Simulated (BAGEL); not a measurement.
**AlCl (SMILES [Al][Cl]): HF/aug-cc-pVTZ (density fitting with qzvpp-jkfit)**

Aim: the energy change on altering one bond length of AlCl at HF/aug-cc-pVTZ (density fitting with qzvpp-jkfit), from 2 runs. 

The results are computed with BAGEL 1.2.2.

3 further runs of the same task are left out: 3 set aside as unsound or not needed.

**Experimental background.**

For the free AlCl molecule, ultraviolet absorption in laser-ablated gas cooled by helium puts the A¹Π(v′=0) ← X¹Σ⁺(v=0) Q branch of Al³⁵Cl, a peak of overlapping lines, at 38237.4877 ± 0.0005 cm⁻¹ [1]. Laser-induced fluorescence in a cryogenic buffer-gas beam used the same Q transitions, at a nominal wavelength of 261.5 nm [2]. A Dunham fit to the absorption data, which cover only the 0–0 and 1–1 bands, gives a minimum-to-minimum energy Tₑ of 38253.22 ± 0.02 cm⁻¹ [1]. The Q-branch peak lies about 16 cm⁻¹ below this, chiefly because the zero-point energy is smaller in the A state.

For the A state, the fit gives harmonic frequencies ωₑ of 452.54 ± 0.05 cm⁻¹ (Al³⁵Cl) and 447.19 ± 0.05 cm⁻¹ (Al³⁷Cl) [1]; anharmonicity puts the fundamentals about 11 cm⁻¹ lower. The rotational constants Bₑ are 0.24535 ± 0.00002 and 0.23958 ± 0.00002 cm⁻¹, respectively [1]. The equilibrium bond length is reported as 2.1220 Å [1], but Bₑ implies a bond about 0.002 Å longer, so the third decimal is doubtful.

For the a³Π₁ state, two experimental Tₑ values quoted from earlier work are 24593.84 and 24855.46 cm⁻¹ [1]. Their difference is close to the zero-point energy of the triplet state, so the higher value may refer to its v=0 level, counted from the ground-state minimum, rather than to its own minimum. The same two experiments give a³Π₁–a³Π₀ splittings of 65.84 and 62.36 cm⁻¹, and a³Π₂–a³Π₁ splittings of 64.16 and 64.29 cm⁻¹ [1]; the spread is thus much larger for the lower interval.

Sources

[1] "Spectroscopy on the $A^1\Pi \leftarrow X^1\Sigma^+$ Transition of Buffer-Gas Cooled AlCl" (2021, arXiv:2105.01211)
[2] "Low Duty Cycle Pulsed UV Technique for Spectroscopy of Aluminum Monochloride" (2024, arXiv:2406.03483)

The runs below aren't set against these values.

## (1) The system as given

The species is AlCl (2 atoms), meant as a singlet with charge 0. As SMILES, `[Al][Cl]`. Geometry: the measured bond length.

Bond lengths: Al1–Cl2 2.130 Å.

## (2) The energy at HF/aug-cc-pVTZ (density fitting with qzvpp-jkfit)

File job.json:

```json
{ "bagel" : [

{
  "title" : "molecule",
  "basis" : "aug-cc-pvtz.json",
  "df_basis" : "qzvpp-jkfit",
  "angstrom" : true,
  "geometry" : [
    { "atom" : "Al", "xyz" : [    0.000000,    0.000000,    0.000000 ] },
    { "atom" : "Cl", "xyz" : [    0.000000,    0.000000,    2.130113 ] }
  ]
},
{ "title" : "hf" },
{ "title" : "print", "file" : "orbitals.molden", "orbitals" : true }

]}
```

The basis set aug-cc-pVTZ is read from a file made from the Basis Set Exchange's data (not shown).

Run with:

```bash
$ BAGEL_NUM_THREADS=1 BAGEL job.json > job.out
```

The log of the run:

```text
* using 1 threads per process

  ===============================================================
  ===============================================================

  *** Geometry ***

  { "atom" : "Al", "xyz" : [      0.000000,      0.000000,      0.000000 ] },
  { "atom" : "Cl", "xyz" : [      0.000000,      0.000000,      4.025330 ] },

  Number of auxiliary basis functions:      256

  Since a DF basis is specified, we compute 2- and 3-index integrals:
    o Being stored without compression. Storage requirement is 0.020 GB

  Number of basis functions:      100
  Number of electrons      :       30

    * METHOD: MOLECULE                             0.09

  *** RHF ***

  === Nuclear Repulsion ===
    54.9023284483

      * DIIS with orbital gradients will be used.

  === RHF iteration (aug-cc-pvtz.json) ===
      0       -701.46457603          0.00771135           0.03
      1       -701.50345804          0.00362012           0.02
      2       -701.51054184          0.00066139           0.02
      3       -701.51107518          0.00013927           0.03
      4       -701.51109508          0.00004869           0.03
      5       -701.51109783          0.00001340           0.02
      6       -701.51109802          0.00000219           0.02
      7       -701.51109803          0.00000054           0.02
      8       -701.51109803          0.00000022           0.02
      9       -701.51109803          0.00000004           0.02
     10       -701.51109803          0.00000001           0.02
     11       -701.51109803          0.00000000           0.02
    * SCF iteration converged.

    * Permanent dipole moment:
           (    0.000000,     0.000000,     0.583394) a.u.

    * METHOD: HF                                   0.40

    * METHOD: PRINT                                0.03

  ===============================================================
```

Run time: 0.66 s. Hardware: 1 thread of Arm Neoverse V1, shared host.

## (3) The distorted shape at the same level

File calc.json:

```json
{ "bagel" : [

{
  "title" : "molecule",
  "basis" : "aug-cc-pvtz.json",
  "df_basis" : "qzvpp-jkfit",
  "angstrom" : true,
  "geometry" : [
    { "atom" : "Al", "xyz" : [       0.000000,       0.000000,      -1.065087 ] },
    { "atom" : "Cl", "xyz" : [       0.000000,       0.000000,       2.130113 ] }
  ]
},

{
  "title" : "hf"
},

{
  "title" : "print",
  "file" : "orbitals.molden",
  "orbitals" : true
}

]}
```

The basis set aug-cc-pVTZ is read from a file made from the Basis Set Exchange's data (not shown).

Run with:

```bash
$ BAGEL_NUM_THREADS=1 BAGEL calc.json > calc.out
```

The log of the run:

```text
* using 1 threads per process

  ===============================================================
  ===============================================================

  *** Geometry ***

  { "atom" : "Al", "xyz" : [      0.000000,      0.000000,     -2.012723 ] },
  { "atom" : "Cl", "xyz" : [      0.000000,      0.000000,      4.025330 ] },

  Number of auxiliary basis functions:      256

  Since a DF basis is specified, we compute 2- and 3-index integrals:
    o Being stored without compression. Storage requirement is 0.020 GB

  Number of basis functions:      100
  Number of electrons      :       30

    * METHOD: MOLECULE                             0.09

  *** RHF ***

  === Nuclear Repulsion ===
    36.6012029163

      * DIIS with orbital gradients will be used.

  === RHF iteration (aug-cc-pvtz.json) ===
      0       -701.35934395          0.00944949           0.02
      1       -701.42074905          0.00511729           0.02
      2       -701.43793426          0.00068300           0.02
      3       -701.43859172          0.00016767           0.02
      4       -701.43863864          0.00006909           0.02
      5       -701.43864643          0.00002479           0.02
      6       -701.43864763          0.00000528           0.02
      7       -701.43864768          0.00000075           0.02
      8       -701.43864768          0.00000034           0.02
      9       -701.43864768          0.00000008           0.02
     10       -701.43864768          0.00000002           0.02
     11       -701.43864768          0.00000001           0.02
    * SCF iteration converged.

    * Permanent dipole moment:
           (    0.000000,     0.000000,     3.847722) a.u.

    * METHOD: HF                                   0.39

    * METHOD: PRINT                                0.03

  ===============================================================
```

It took 0.64 s on 1 thread of Arm Neoverse V1, shared host.

## (4) Outcome

Level: HF/aug-cc-pVTZ (density fitting with qzvpp-jkfit).

| quantity | value |
| --- | --- |
| first shape: total energy | -701.51110 Eh |
| first shape: dipole moment | 1.48 D |
| first shape: HOMO energy | -8.99 eV |
| first shape: LUMO energy | 0.47 eV |
| first shape: HOMO–LUMO gap | 9.46 eV |
| distorted shape: total energy | -701.43865 Eh |
| distorted shape: dipole moment | 9.78 D |
| distorted shape: HOMO energy | -9.45 eV |
| distorted shape: LUMO energy | -0.73 eV |
| distorted shape: HOMO–LUMO gap | 8.72 eV |
| energy change with the Al1–Cl2 bond stretched from 2.130 to 3.195 Å | 1.971 eV |

With the Al1–Cl2 bond stretched from 2.130 to 3.195 Å the energy rises by 1.97 eV (190 kJ/mol). The first shape isn't relaxed at this level, so the change isn't measured from a minimum.
